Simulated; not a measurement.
Results of r²SCAN0 (plane waves, PAW) for rock-salt LiBr.

Numerical settings: plane-wave cutoff 520 eV, 8×8×8 k mesh, Fermi–Dirac smearing 0.01 eV, scalar-relativistic PAW data made under PBE.

Cell (relaxed at this level):

```cif
data_Br4Li4
_chemical_formula_sum 'Li4 Br4'
_space_group_name_H-M_alt 'Fm-3m'
_space_group_IT_number 225
_space_group_name_Hall '-F 4 2 3'
_cell_length_a 5.45786
_cell_length_b 5.45786
_cell_length_c 5.45786
_cell_angle_alpha 90.000
_cell_angle_beta 90.000
_cell_angle_gamma 90.000
loop_
_atom_site_label
_atom_site_type_symbol
_atom_site_symmetry_multiplicity
_atom_site_Wyckoff_symbol
_atom_site_fract_x
_atom_site_fract_y
_atom_site_fract_z
_atom_site_occupancy
Li1 Li 4 a 0.00000 0.00000 0.00000 1
Br1 Br 4 b 0.50000 0.50000 0.50000 1
```
(The calculation used a cell of 2 atoms; values per cell refer to that cell.)

**Question.** Predict the bulk modulus, band gap, width of the whole s-p valence band and pressure derivative B′ of the bulk modulus.

**Answer.** 
* **bulk modulus**: 28.7 GPa
* **band gap**: 7.49 eV
* **width of the whole s-p valence band**: 15.03 eV
* **pressure derivative B′ of the bulk modulus**: 4.4

Measured, for comparison: band gap 7.6 eV (temperature not stated, no zero-point or thermal correction; as tabulated in Abedi et al. (2022), arXiv:2211.14644); bulk modulus 26.3 GPa (4 K, zero-point motion not removed; as tabulated in Doll and Stoll (1998), arXiv:cond-mat/9801031). Computed (rounded) less measured: bulk modulus +9 %.

Spin–orbit coupling is not included.
